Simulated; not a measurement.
Molecule: C₄H₆ (charge 0, singlet). SMILES: C1[C@H]2C[C@@H]12
Coordinates optimised at B3LYP-D3(BJ)/def2-TZVP:
```
C
H 1 1.0762
C 1 1.4850 2 129.32
H 3 1.0762 1 129.32 2 0.00
C 1 1.4947 2 129.86 3 -81.22
H 5 1.0847 1 116.94 2 11.34
H 5 1.0895 6 114.30 1 146.14
C 1 1.4947 2 129.86 3 81.22
H 8 1.0847 1 116.94 2 -11.34
H 8 1.0895 9 114.30 3 146.14
```
Charge 0, spin multiplicity 1.

Wanted: enthalpy of formation at 298 K, in kcal/mol. Conventions: valence correlation only; UHF or UKS for open shells; six Cartesian d functions in 6-31G* and its kin unless marked 5d; dispersion terms only where a functional's name holds one; no spin-orbit coupling; non-relativistic. Ab initio and DFT rows: single points at B3LYP-D3(BJ) geometries, with unscaled harmonic terms from B3LYP/6-31G* at its own minima, enthalpies of formation by atomisation with measured atoms.

| species | coefficient | E at MP2/6-31G*, Eh | E at wB97M-V/def2-TZVPD, Eh | H(298 K) - E, kcal/mol |
|---|---|---|---|---|
| C1[C@H]2C[C@@H]12 | +1 | -155.38982 | -155.92537 | 57.40 |
| C atom | -4 | -37.73297 | -37.84643 | - |
| H atom | -6 | -0.49823 | -0.49411 | - |

The atoms take no thermal term, since their enthalpies of formation at 0 K are used: the result is the sum of coefficient times E, plus the molecule's thermal term, plus number times (enthalpy of formation minus H(298) - H(0)) over the atoms. Measured values of the atoms (G2/97 table in ASE), kcal/mol:

```json
[
 {"atom": "C", "number": "4", "enthalpy of formation of the gas at 0 K": "169.98", "H(298) - H(0) of the element's standard state": "0.25"},
 {"atom": "H", "number": "6", "enthalpy of formation of the gas at 0 K": "51.63", "H(298) - H(0) of the element's standard state": "1.01"}
]
```

Measured values: G2/97 table in ASE (Curtiss et al.); they hold spin-orbit and core effects, anharmonicity. For C1[C@H]2C[C@@H]12 (enthalpy of formation at 298 K) the tabulated value and RI-MP2/CBS(cc-pVTZ,cc-pVQZ)+[CCSD(T)-MP2]/cc-pVTZ part by 4.5 kcal/mol: another conformer or state, missing terms or a fault of the table's entry are possible.  Value to compare with, the measured value: 51.9 kcal/mol. 1 Eh = 627.5095 kcal/mol.

Question: Work the quantity out at each level, and compare with the measured value.

Answer: 
- MP2/6-31G*: the sum of coefficient times E is -1.46856 Eh, or -921.54 kcal/mol; the thermal terms add 57.40; the atoms' measured terms add 982.64. Result: 118.5 kcal/mol. Its error against the measured value is 66.6 kcal/mol.
- wB97M-V/def2-TZVPD: the sum of coefficient times E is -1.57499 Eh, or -988.32 kcal/mol; the thermal terms add 57.40; the atoms' measured terms add 982.64. Result: 51.7 kcal/mol. Its error against the measured value is -0.2 kcal/mol.
